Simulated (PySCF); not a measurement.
A calculation on rock-salt LiF returned lattice constant a 4.033 Å, bulk modulus 67.7 GPa.

For reference: lattice constant a 3.972 Å (measured, static lattice: zero-point anharmonic expansion removed, our sources range from 3.964 to 3.974; as tabulated in Mejia-Rodriguez and Trickey (2018), arXiv:1807.09216); bulk modulus 76.3 GPa (measured, 0 K value with the zero-point phonon effect removed; as tabulated in Mejia-Rodriguez and Trickey (2018), arXiv:1807.09216).

### Question
Which level of theory produced these numbers?
A. MP2 (PySCF)
B. Hartree–Fock (PySCF)
C. CCSD (PySCF)
D. PBE0 (PySCF)

### Answer
A, MP2 (PySCF)

The others give: PBE0 4.009 Å, 73.9 GPa; Hartree–Fock 3.982 Å, 79.3 GPa; CCSD 4.006 Å, 73.0 GPa. The MP2 run leaves the Li 1s shell out of the correlation, so its miss isn't that of MP2 alone. The numerical uncertainty is at least 0.02 Å and 3 % for each level, so PBE0 and CCSD can't be told apart here.

Unless a cell is named, each level is at its own relaxed cell (CCSD 8.03, Hartree–Fock 7.89, MP2 8.20, PBE0 8.05 Å³/atom).
